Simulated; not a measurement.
System: chalcopyrite AgAlSe2. Method: r²SCAN+rVV10 (PAW).

Run with plane-wave cutoff 560 eV, 8×8×8 k mesh, Fermi–Dirac smearing 0.01 eV, no spin polarisation, scalar-relativistic PAW data made under PBE.

Shape and atoms are relaxed at each volume.

The direct gap at Γ against volume; x = 100 ln(V/24.265 Å³). One gap is withheld.

```tsv
V (Å³/atom)	x	gap (eV)
23.295	-4.08	1.911
23.780	-2.02	1.841
24.265	0.00	1.774
24.751	1.98	1.712
25.236	3.92	?
```

Task: Fit a straight line to the rows shown, give the volume deformation potential and predict the withheld gap.

Result: Means of the 4 rows: x̄ = -1.030, ȳ = 1.8095 eV. Σ(x − x̄)(y − ȳ) = -0.6708 and Σ(x − x̄)² = 20.404, so the slope is -0.0329 eV per unit of x, and dE_g/d ln V = -3.3 eV. At x = 3.92: 1.8095 + (-0.0329) × (3.92 − (-1.030)) = 1.647 eV. The run gives 1.654 eV, 0.007 eV above the line, as the curve bends the same way over all rows.

Measured, for comparison: band gap 2.55 eV (temperature not stated, not corrected to a static lattice, direct or pseudo-direct at Γ; as tabulated in Ghosh et al. (2024), arXiv:2401.16805).

Spin–orbit coupling is not included.

Note: the bulk modulus comes from volumes at which shape and atoms were relaxed.

The program is a first-principles code.
